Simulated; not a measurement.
SnPt (NiAs type, space group No. 194), plane-wave PAW PBE, all energies at zero smearing, with the estimated change up to a 700 eV cutoff added, with one set of potentials and settings (totals compare only within such a set). Cell of 4 atoms (2 Sn, 2 Pt): -37096.724 eV.

| element | reference phase | E (eV/atom) |
|---|---|---|
| Sn | Fd-3m, 2 atoms in the cell | -6024.2128 |
| Pt | Fm-3m, 1 atoms in the cell | -12523.0127 |

Formation energy per atom, worked out: (-37096.724 − 2×(-6024.2128) − 2×(-12523.0127))/4 = -0.568 eV/atom (-55 kJ per mol of atoms), at 0 K, without zero-point energy or fitted corrections.

Measured, for comparison: ΔH_f (eV/atom) -0.61 [room temperature; 298 K; as given in Amanda Wang, Ryan Kingsbury, Matthew McDermott et al., Scientific Reports (2021), doi:10.1038/s41598-021-94550-5] against -0.57. The calculation is for a static lattice.

Space group P6_3/mmc (NiAs type). The workflow started from a Materials Project entry (that database holds measured and hypothetical structures alike); the Crystallography Open Database files this formula in space group No. 194, but the cells were not matched. Whether it is the stable phase at ambient conditions was not checked. The cell was relaxed with PBE under the symmetry of its start; whether a distortion lowers the energy is not shown. No spin polarisation was allowed. The references are the lowest solids computed at this level, not always the standard phases. Scalar-relativistic: spin–orbit coupling is off unless named, which matters more the heavier the elements.

Potentials: the later of the program's two PAW sets.
